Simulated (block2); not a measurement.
# DMRG/STO-6G run of BH2Cl− (SMILES [BH2-]Cl), part 2 of 2

block2 0.5.4.

## (3) The quartet: the energy at DMRG/STO-6G

Contents of dmrg.py:

```python
import numpy as np
from pyscf import cc, dft, gto, mcscf, mp, scf
from pyblock2._pyscf.ao2mo import integrals as itg
from pyblock2.driver.core import DMRGDriver, SymmetryTypes

geom = """
B     -0.072740    -0.194320    -0.337270
Cl     1.390160     0.062360     0.884750
H     -0.963970    -0.752550     0.264630
H     -0.353460     0.884500    -0.812110
"""
mol = gto.M(
    atom=geom,
    basis="sto-6g",
    charge=-1,
    spin=3,
    verbose=4,
)
print("nao                            = %d" % (mol.nao))
mf = scf.ROHF(mol)
mf.conv_tol = 1e-10
mf.max_cycle = 200
mf.kernel()
if not mf.converged:
    mf = mf.newton().run(mf.mo_coeff, mf.mo_occ)
print("SCF energy                     = %.10f" % (mf.e_tot))
# MP2, CCSD and CCSD(T) with the same frozen core
ref = scf.UHF(mol).run(mf.make_rdm1(), conv_tol=1e-10)
pt = mp.MP2(ref, frozen=6).run()
mycc = cc.CCSD(ref, frozen=6)
mycc.max_cycle = 150
mycc.kernel()
print("MP2 total energy               = %.10f" % (pt.e_tot))
if mycc.converged:
    print(f"E(CCSD)                        = {mycc.e_tot:.10f}")
    print(f"CCSD(T) total energy           = {mycc.e_tot + mycc.ccsd_t():.10f}")
# a few density functionals on the same geometry and basis
ks = dft.UKS(mol, xc="tpssh").set(conv_tol=1e-9, verbose=3).run(mf.make_rdm1())
if ks.converged:
    print("E(TPSSh)                       = %.8f" % (ks.e_tot))
ks = dft.UKS(mol, xc="b3lyp").set(conv_tol=1e-9, verbose=3).run(mf.make_rdm1())
if ks.converged:
    print(f"E(B3LYP)                       = {ks.e_tot:.8f}")
ks = dft.UKS(mol, xc="revpbe").set(conv_tol=1e-9, verbose=3).run(mf.make_rdm1())
if ks.converged:
    print(f"E(revPBE)                      = {ks.e_tot:.8f}")
ks = dft.UKS(mol, xc="m06l").set(conv_tol=1e-9, verbose=3).run(mf.make_rdm1())
if ks.converged:
    print("E(M06-L)                       = %.8f" % (ks.e_tot))
# natural orbitals of MP2 give a compact matrix product state
occ_no, mo = mcscf.addons.make_natural_orbitals(mp.MP2(mf.to_uhf(), frozen=6).run())
mf.mo_coeff = mo
ncas, n_elec, spin, ecore, h1e, g2e, orb_sym = itg.get_rhf_integrals(mf, ncore=6, ncas=10, pg_symm=False, g2e_symm=1)
dmrg = DMRGDriver(scratch="./tmp", symm_type=SymmetryTypes.SU2, stack_mem=1500 << 20, n_threads=1)
# orbital ordering
idx = dmrg.orbital_reordering(h1e, g2e, method="gaopt")
print("orbital order:", idx.tolist())
h1e = h1e[np.ix_(idx, idx)]
g2e = g2e[np.ix_(idx, idx, idx, idx)]
orb_sym = np.array(orb_sym)[idx]
dmrg.initialize_system(n_sites=ncas, n_elec=n_elec, spin=spin, orb_sym=orb_sym)
mpo = dmrg.get_qc_mpo(h1e=h1e, g2e=g2e, ecore=ecore, iprint=1)
occs = np.array([1.8] * 5 + [1.0] * 3 + [0.2] * 2)[idx]
psi = dmrg.get_random_mps(tag="GS", bond_dim=50, nroots=1, occs=occs)
bond_dims = [50] * 2 + [75] * 2 + [100] * 3
noises = [0.0001] * 2 + [0.0001] * 2 + [1e-05] * 3 + [0]
thrds = [1e-08] * 7
e = dmrg.dmrg(mpo, psi, n_sweeps=13, tol=1e-06, bond_dims=bond_dims, noises=noises, thrds=thrds, iprint=1)
ms, dws, es = dmrg.get_dmrg_results()
print("discarded weight               = %.3e" % (dws[-1]))
print(f"E(final)                       = {e:.10f}")
dm1 = dmrg.get_1pdm(psi)
print("NOONs                          =", np.round(np.linalg.eigvalsh(dm1)[::-1], 5).tolist())
c_act = mf.mo_coeff[:, 6:16][:, idx]
dm_ao = c_act @ dm1 @ c_act.T + 2 * mf.mo_coeff[:, :6] @ mf.mo_coeff[:, :6].T
print("dipole moment (debye)          =", np.round(scf.hf.dip_moment(mol, dm_ao, verbose=0), 4).tolist())
print(f"largest bipartite entropy      = {max(dmrg.get_bipartite_entanglement(psi)):.4f}")
csf, coef = dmrg.get_csf_coefficients(psi, cutoff=0.1, iprint=1)
print("leading coefficient squared    = %.4f" % (np.max(np.abs(coef)) ** 2))
# FCI check
ci = mcscf.CASCI(mf, 10, (8, 5))
ci.fix_spin_(ss=3.75)
ci.fcisolver.conv_tol = 1e-10
ci.fcisolver.max_cycle = 200
ci.kernel()
print("E(FCI)                         = %.10f" % (ci.e_tot))
```

Started as:

```sh
python dmrg.py
```

The log of the run:

```text
[INPUT] verbose = 4
[INPUT] num. atoms = 4
[INPUT] num. electrons = 25
[INPUT] charge = -1
[INPUT] spin (= nelec alpha-beta = 2S) = 3
[INPUT] symmetry False subgroup None
[INPUT] Mole.unit = angstrom
[INPUT] Symbol           X                Y                Z      unit          X                Y                Z       unit  Magmom
[INPUT]  1 B     -0.072740000000  -0.194320000000  -0.337270000000 AA   -0.137458678301  -0.367211580525  -0.637347930032 Bohr   0.0
[INPUT]  2 Cl     1.390160000000   0.062360000000   0.884750000000 AA    2.627021669325   0.117843321128   1.671935188709 Bohr   0.0
[INPUT]  3 H     -0.963970000000  -0.752550000000   0.264630000000 AA   -1.821639292297  -1.422113395041   0.500078224344 Bohr   0.0
[INPUT]  4 H     -0.353460000000   0.884500000000  -0.812110000000 AA   -0.667942595989   1.671462757178  -1.534665483021 Bohr   0.0

nuclear repulsion = 35.0185066390499
number of shells = 10
number of NR pGTOs = 96
number of NR cGTOs = 16
basis = sto-6g
ecp = {}
CPU time:         1.21
nao                            = 16

******** <class 'pyscf.scf.rohf.ROHF'> ********
method = ROHF
initial guess = minao
damping factor = 0
level_shift factor = 0
DIIS = <class 'pyscf.scf.diis.CDIIS'>
diis_start_cycle = 1
diis_space = 8
diis_damp = 0
SCF conv_tol = 1e-10
SCF conv_tol_grad = None
SCF max_cycles = 200
direct_scf = True
direct_scf_tol = 1e-13
chkfile to save SCF result = tmpciu_kgtt
max_memory 1800 MB (current use 108 MB)
num. doubly occ = 11  num. singly occ = 3
Set gradient conv threshold to 1e-05
init E= -483.254329420295
[... the frontier-level lines of each cycle are left out ...]
cycle= 1 E= -483.149314250795  delta_E= 0.105  |g|= 0.238  |ddm|= 2.35
cycle= 2 E= -483.205242297863  delta_E= -0.0559  |g|= 0.0586  |ddm|= 0.631
cycle= 3 E= -483.210041249151  delta_E= -0.0048  |g|= 0.0212  |ddm|= 0.145
cycle= 4 E= -483.212426154677  delta_E= -0.00238  |g|= 0.0161  |ddm|= 0.127
cycle= 5 E= -483.213618207822  delta_E= -0.00119  |g|= 0.0104  |ddm|= 0.0859
cycle= 6 E= -483.214567210864  delta_E= -0.000949  |g|= 0.00256  |ddm|= 0.184
cycle= 7 E= -483.214563983301  delta_E= 3.23e-06  |g|= 0.00158  |ddm|= 0.0417
cycle= 8 E= -483.214586705542  delta_E= -2.27e-05  |g|= 0.000258  |ddm|= 0.0204
cycle= 9 E= -483.214587349569  delta_E= -6.44e-07  |g|= 3.29e-05  |ddm|= 0.00412
cycle= 10 E= -483.214587356551  delta_E= -6.98e-09  |g|= 2.35e-05  |ddm|= 0.000292
cycle= 11 E= -483.214587362025  delta_E= -5.47e-09  |g|= 2.24e-05  |ddm|= 0.0002
cycle= 12 E= -483.214587383424  delta_E= -2.14e-08  |g|= 1.9e-05  |ddm|= 0.000872
cycle= 13 E= -483.214587429292  delta_E= -4.59e-08  |g|= 7.57e-06  |ddm|= 0.00387
cycle= 14 E= -483.214587429993  delta_E= -7.01e-10  |g|= 7.06e-07  |ddm|= 0.000278
cycle= 15 E= -483.214587429997  delta_E= -3.41e-12  |g|= 4.06e-07  |ddm|= 1.38e-05
Extra cycle  E= -483.214587429997  delta_E= -6.82e-13  |g|= 3.54e-07  |ddm|= 2.68e-06
converged SCF energy = -483.214587429997
SCF energy                     = -483.2145874300

******** <class 'pyscf.scf.uhf.UHF'> ********
method = UHF
initial guess = minao
damping factor = 0
level_shift factor = 0
DIIS = <class 'pyscf.scf.diis.CDIIS'>
diis_start_cycle = 1
diis_space = 8
diis_damp = 0
SCF conv_tol = 1e-10
SCF conv_tol_grad = None
SCF max_cycles = 50
direct_scf = True
direct_scf_tol = 1e-13
chkfile to save SCF result = tmpr5d10s78
max_memory 1800 MB (current use 114 MB)
number electrons alpha = 14  beta = 11
Set gradient conv threshold to 1e-05
init E= -483.214587429997


cycle= 1 E= -483.215004561464  delta_E= -0.000417  |g|= 0.0102  |ddm|= 0.0282


cycle= 2 E= -483.215140145201  delta_E= -0.000136  |g|= 0.00627  |ddm|= 0.0172


cycle= 3 E= -483.215247500972  delta_E= -0.000107  |g|= 0.00199  |ddm|= 0.0275


cycle= 4 E= -483.215273288895  delta_E= -2.58e-05  |g|= 0.00123  |ddm|= 0.0133


cycle= 5 E= -483.21529136005  delta_E= -1.81e-05  |g|= 0.000387  |ddm|= 0.0183


cycle= 6 E= -483.215292720646  delta_E= -1.36e-06  |g|= 8.2e-05  |ddm|= 0.00578


cycle= 7 E= -483.215292752219  delta_E= -3.16e-08  |g|= 2.79e-05  |ddm|= 0.00101


cycle= 8 E= -483.215292756181  delta_E= -3.96e-09  |g|= 1.84e-05  |ddm|= 0.000227


cycle= 9 E= -483.21529275818  delta_E= -2e-09  |g|= 1.8e-05  |ddm|= 9.35e-05


cycle= 10 E= -483.215292763595  delta_E= -5.41e-09  |g|= 1.76e-05  |ddm|= 0.000242


cycle= 11 E= -483.215292826412  delta_E= -6.28e-08  |g|= 1.2e-05  |ddm|= 0.0035


cycle= 12 E= -483.215292861372  delta_E= -3.5e-08  |g|= 5.87e-06  |ddm|= 0.00385


cycle= 13 E= -483.215292865499  delta_E= -4.13e-09  |g|= 1.45e-06  |ddm|= 0.00166


cycle= 14 E= -483.215292865543  delta_E= -4.38e-11  |g|= 1.07e-06  |ddm|= 0.00012


Extra cycle  E= -483.215292865547  delta_E= -4.89e-12  |g|= 9.85e-07  |ddm|= 3.72e-06
converged SCF energy = -483.215292865547  <S^2> = 3.7528329  2S+1 = 4.0014162

******** <class 'pyscf.mp.ump2.UMP2'> ********
nocc = (np.int64(8), np.int64(5)), nmo = (10, 10)
frozen orbitals 6
max_memory 1800 MB (current use 123 MB)
E(UMP2) = -483.24036844632  E_corr = -0.0250755807721328
E(SCS-UMP2) = -483.242922524737  E_corr = -0.0276296591894285
E_corr(same-spin) = -0.00283965892745866
E_corr(oppo-spin) = -0.0222359218446741

******** <class 'pyscf.cc.uccsd.UCCSD'> ********
CC2 = 0
CCSD nocc = (np.int64(8), np.int64(5)), nmo = (10, 10)
frozen orbitals 6
max_cycle = 150
direct = 0
conv_tol = 1e-07
conv_tol_normt = 1e-06
diis_space = 6
diis_start_cycle = 0
diis_start_energy_diff = 1e+09
max_memory 1800 MB (current use 124 MB)
Init t2, MP2 energy = -0.0250755796332611
Init E_corr(UCCSD) = -0.0250755796354373
cycle = 1  E_corr(UCCSD) = -0.0340884541637507  dE = -0.00901287453  norm(t1,t2) = 0.0456222
cycle = 2  E_corr(UCCSD) = -0.0377177393946549  dE = -0.00362928523  norm(t1,t2) = 0.0262847
cycle = 3  E_corr(UCCSD) = -0.0412167421735168  dE = -0.00349900278  norm(t1,t2) = 0.01897
cycle = 4  E_corr(UCCSD) = -0.0416206257365218  dE = -0.000403883563  norm(t1,t2) = 0.0109984
cycle = 5  E_corr(UCCSD) = -0.0417727299559331  dE = -0.000152104219  norm(t1,t2) = 0.00280054
cycle = 6  E_corr(UCCSD) = -0.041681906922512  dE = 9.08230334e-05  norm(t1,t2) = 0.000745069
cycle = 7  E_corr(UCCSD) = -0.0417108126964331  dE = -2.89057739e-05  norm(t1,t2) = 0.000384132
cycle = 8  E_corr(UCCSD) = -0.0417030834479745  dE = 7.72924846e-06  norm(t1,t2) = 0.000197958
cycle = 9  E_corr(UCCSD) = -0.0417022870438053  dE = 7.96404169e-07  norm(t1,t2) = 0.000176482
cycle = 10  E_corr(UCCSD) = -0.0417022568295201  dE = 3.02142852e-08  norm(t1,t2) = 0.000160867
cycle = 11  E_corr(UCCSD) = -0.0417050354122061  dE = -2.77858269e-06  norm(t1,t2) = 0.000107418
cycle = 12  E_corr(UCCSD) = -0.041705641280855  dE = -6.05868649e-07  norm(t1,t2) = 5.35379e-05
cycle = 13  E_corr(UCCSD) = -0.0417053195961738  dE = 3.21684681e-07  norm(t1,t2) = 3.32057e-05
cycle = 14  E_corr(UCCSD) = -0.041705065309588  dE = 2.54286586e-07  norm(t1,t2) = 2.11083e-05
cycle = 15  E_corr(UCCSD) = -0.041704997498154  dE = 6.7811434e-08  norm(t1,t2) = 1.52514e-05
cycle = 16  E_corr(UCCSD) = -0.0417047813687849  dE = 2.16129369e-07  norm(t1,t2) = 1.05432e-05
cycle = 17  E_corr(UCCSD) = -0.0417046234153061  dE = 1.57953479e-07  norm(t1,t2) = 6.84479e-06
cycle = 18  E_corr(UCCSD) = -0.0417045393436226  dE = 8.40716835e-08  norm(t1,t2) = 5.87595e-06
cycle = 19  E_corr(UCCSD) = -0.0417045765095958  dE = -3.71659732e-08  norm(t1,t2) = 4.63258e-06
cycle = 20  E_corr(UCCSD) = -0.0417046326078088  dE = -5.60982131e-08  norm(t1,t2) = 3.53315e-06
cycle = 21  E_corr(UCCSD) = -0.0417046414314536  dE = -8.82364475e-09  norm(t1,t2) = 3.04549e-06
cycle = 22  E_corr(UCCSD) = -0.0417046385402625  dE = 2.89119107e-09  norm(t1,t2) = 2.775e-06
cycle = 23  E_corr(UCCSD) = -0.0417046575881729  dE = -1.90479104e-08  norm(t1,t2) = 2.52198e-06
cycle = 24  E_corr(UCCSD) = -0.0417046823166405  dE = -2.47284676e-08  norm(t1,t2) = 2.11313e-06
cycle = 25  E_corr(UCCSD) = -0.0417046759304609  dE = 6.38617963e-09  norm(t1,t2) = 1.54356e-06
cycle = 26  E_corr(UCCSD) = -0.0417046515214079  dE = 2.44090529e-08  norm(t1,t2) = 1.06834e-06
cycle = 27  E_corr(UCCSD) = -0.0417046385268527  dE = 1.29945552e-08  norm(t1,t2) = 7.759e-07
UCCSD converged
E(UCCSD) = -483.2569975040743  E_corr = -0.04170463852685269
MP2 total energy               = -483.2403684463
E(CCSD)                        = -483.2569975041
UCCSD(T) correction = -0.000467981990037338
CCSD(T) total energy           = -483.2574654861
radial grids:
    Treutler-Ahlrichs [JCP 102, 346 (1995); DOI:10.1063/1.469408] (M4) radial grids

becke partition: Becke, JCP 88, 2547 (1988); DOI:10.1063/1.454033
pruning grids: <function nwchem_prune at 0x7f71652ab4c0>
grids dens level: 3
symmetrized grids: False
atomic radii adjust function: <function treutler_atomic_radii_adjust at 0x7f71652ab9c0>
tot grids = 52544











converged SCF energy = -484.142400364945  <S^2> = 3.7503362  2S+1 = 4.0001681
E(TPSSh)                       = -484.14240036
radial grids:
    Treutler-Ahlrichs [JCP 102, 346 (1995); DOI:10.1063/1.469408] (M4) radial grids

becke partition: Becke, JCP 88, 2547 (1988); DOI:10.1063/1.454033
pruning grids: <function nwchem_prune at 0x7f71652ab4c0>
grids dens level: 3
symmetrized grids: False
atomic radii adjust function: <function treutler_atomic_radii_adjust at 0x7f71652ab9c0>
tot grids = 52544











converged SCF energy = -484.096539514672  <S^2> = 3.7501591  2S+1 = 4.0000795
E(B3LYP)                       = -484.09653951
radial grids:
    Treutler-Ahlrichs [JCP 102, 346 (1995); DOI:10.1063/1.469408] (M4) radial grids

becke partition: Becke, JCP 88, 2547 (1988); DOI:10.1063/1.454033
pruning grids: <function nwchem_prune at 0x7f71652ab4c0>
grids dens level: 3
symmetrized grids: False
atomic radii adjust function: <function treutler_atomic_radii_adjust at 0x7f71652ab9c0>
tot grids = 52544












converged SCF energy = -484.011731345666  <S^2> = 3.7511746  2S+1 = 4.0005873
E(revPBE)                      = -484.01173135
radial grids:
    Treutler-Ahlrichs [JCP 102, 346 (1995); DOI:10.1063/1.469408] (M4) radial grids

becke partition: Becke, JCP 88, 2547 (1988); DOI:10.1063/1.454033
pruning grids: <function nwchem_prune at 0x7f71652ab4c0>
grids dens level: 3
symmetrized grids: False
atomic radii adjust function: <function treutler_atomic_radii_adjust at 0x7f71652ab9c0>
tot grids = 52544












converged SCF energy = -484.161499476428  <S^2> = 3.7512414  2S+1 = 4.0006206
E(M06-L)                       = -484.16149948

******** <class 'pyscf.mp.ump2.UMP2'> ********
nocc = (np.int64(8), np.int64(5)), nmo = (10, 10)
frozen orbitals 6
max_memory 1800 MB (current use 137 MB)
E(UMP2) = -483.239449520596  E_corr = -0.0248620905982054
E(SCS-UMP2) = -483.241647006714  E_corr = -0.0270595767167489
E_corr(same-spin) = -0.00320184461665105
E_corr(oppo-spin) = -0.0216602459815544
orbital order: [7, 9, 8, 4, 3, 6, 5, 2, 0, 1]
integral symmetrize error =  0.0
integral cutoff error =  0.0
mpo terms =       6139

Build MPO | Nsites =    10 | Nterms =       6139 | Algorithm = FastBIP | Cutoff = 1.00e-20
 Site =     0 /    10 .. Mmpo =    14 DW = 0.00e+00 NNZ =       14 SPT = 0.0000 Tmvc = 0.002 T = 0.004
 Site =     1 /    10 .. Mmpo =    42 DW = 0.00e+00 NNZ =      179 SPT = 0.6956 Tmvc = 0.002 T = 0.006
 Site =     2 /    10 .. Mmpo =    64 DW = 0.00e+00 NNZ =      349 SPT = 0.8702 Tmvc = 0.002 T = 0.007
 Site =     3 /    10 .. Mmpo =    94 DW = 0.00e+00 NNZ =      574 SPT = 0.9046 Tmvc = 0.002 T = 0.007
 Site =     4 /    10 .. Mmpo =   132 DW = 0.00e+00 NNZ =      803 SPT = 0.9353 Tmvc = 0.002 T = 0.008
 Site =     5 /    10 .. Mmpo =    94 DW = 0.00e+00 NNZ =     2813 SPT = 0.7733 Tmvc = 0.002 T = 0.011
 Site =     6 /    10 .. Mmpo =    64 DW = 0.00e+00 NNZ =      574 SPT = 0.9046 Tmvc = 0.001 T = 0.004
 Site =     7 /    10 .. Mmpo =    42 DW = 0.00e+00 NNZ =      349 SPT = 0.8702 Tmvc = 0.000 T = 0.002
 Site =     8 /    10 .. Mmpo =    14 DW = 0.00e+00 NNZ =      179 SPT = 0.6956 Tmvc = 0.000 T = 0.002
 Site =     9 /    10 .. Mmpo =     1 DW = 0.00e+00 NNZ =       14 SPT = 0.0000 Tmvc = 0.000 T = 0.000
Ttotal =      0.050 Tmvc-total = 0.012 MPO bond dimension =   132 MaxDW = 0.00e+00
NNZ =         5848 SIZE =        43428 SPT = 0.8653

Rank =     0 Ttotal =      0.052 MPO method = FastBipartite bond dimension =     132 NNZ =         5848 SIZE =        43428 SPT = 0.8653

Sweep =    0 | Direction =  forward | Bond dimension =   50 | Noise =  1.00e-04 | Dav threshold =  1.00e-08
Time elapsed =      0.674 | E =    -483.2575532825 | DW = 3.57901e-06

Sweep =    1 | Direction = backward | Bond dimension =   50 | Noise =  1.00e-04 | Dav threshold =  1.00e-08
Time elapsed =      1.377 | E =    -483.2577373630 | DE = -1.84e-04 | DW = 9.45187e-06

Sweep =    2 | Direction =  forward | Bond dimension =   75 | Noise =  1.00e-04 | Dav threshold =  1.00e-08
Time elapsed =      2.209 | E =    -483.2577751134 | DE = -3.78e-05 | DW = 1.25553e-06

Sweep =    3 | Direction = backward | Bond dimension =   75 | Noise =  1.00e-04 | Dav threshold =  1.00e-08
Time elapsed =      3.175 | E =    -483.2577776946 | DE = -2.58e-06 | DW = 1.09978e-06

Sweep =    4 | Direction =  forward | Bond dimension =  100 | Noise =  1.00e-05 | Dav threshold =  1.00e-08
Time elapsed =      4.348 | E =    -483.2577782409 | DE = -5.46e-07 | DW = 9.39481e-08

Sweep =    5 | Direction = backward | Bond dimension =  100 | Noise =  1.00e-05 | Dav threshold =  1.00e-08
Time elapsed =      5.576 | E =    -483.2577784189 | DE = -1.78e-07 | DW = 7.73078e-08

Sweep =    6 | Direction =  forward | Bond dimension =  100 | Noise =  1.00e-05 | Dav threshold =  1.00e-08
Time elapsed =      6.867 | E =    -483.2577784192 | DE = -2.95e-10 | DW = 1.00105e-07

Sweep =    7 | Direction = backward | Bond dimension =  100 | Noise =  0.00e+00 | Dav threshold =  1.00e-07
Time elapsed =      8.123 | E =    -483.2577784250 | DE = -5.83e-09 | DW = 2.86191e-08

discarded weight               = 2.862e-08
E(final)                       = -483.2577784250
NOONs                          = [1.99991, 1.99864, 1.99325, 1.97419, 1.9702, 1.01411, 1.00408, 0.99888, 0.02608, 0.02064]
dipole moment (debye)          = [-0.7244, 0.5027, 0.3628]
largest bipartite entropy      = 0.2284
DTRIE T =      0.001
Number of CSF =          1 (cutoff =       0.1)
Sum of weights of included CSF =    0.952085804967025

CSF          0 -0022--222  =   -0.975748843179957
leading coefficient squared    = 0.9521

******** <class 'pyscf.mcscf.casci.CASCI'> ********
CAS (8e+5e, 10o), ncore = 6, nvir = 0
natorb = False
canonicalization = True
sorting_mo_energy = False
max_memory 1800 MB (current use 323 MB)
******** <class 'pyscf.fci.addons.SpinPenaltyFCISolver'> ********
max. cycles = 200
conv_tol = 1e-10
davidson only = True
linear dependence = 1e-12
level shift = 0.001
max iter space = 12
max_memory 1800 MB
nroots = 1
pspace_size = 400
spin = None
Density matrix diagonal elements [1.99989198 1.99839233 1.99264175 1.965562   1.97020893 1.02267457
 1.00453371 0.9991514  0.02622506 0.02071828]
CASCI converged
CASCI E = -483.257778485505  E(CI) = -29.3961065421993  S^2 = 3.7500000
E(FCI)                         = -483.2577784855
```

Run time: 37 s. Hardware: 1 thread of Intel Xeon at 2.50GHz (Skylake/Cascade Lake), shared host; peak memory 0.3 GiB.

## (4) Summary of results

The summary covers parts 1 to 2.

At DMRG/STO-6G, 6 core orbitals frozen:

| quantity | value |
| --- | --- |
| run 1, DMRG/STO-6G: total energy | -483.70192 Eh |
| quartet: total energy | -483.25778 Eh |
| vertical energy of the quartet above the doublet | 12.086 eV |

In words: At this shape the quartet lies 12.09 eV (1166 kJ/mol) above the doublet. For an anion a state so high probably lies above electron detachment. In a minimal basis such a difference can be off by several eV, whatever the method.
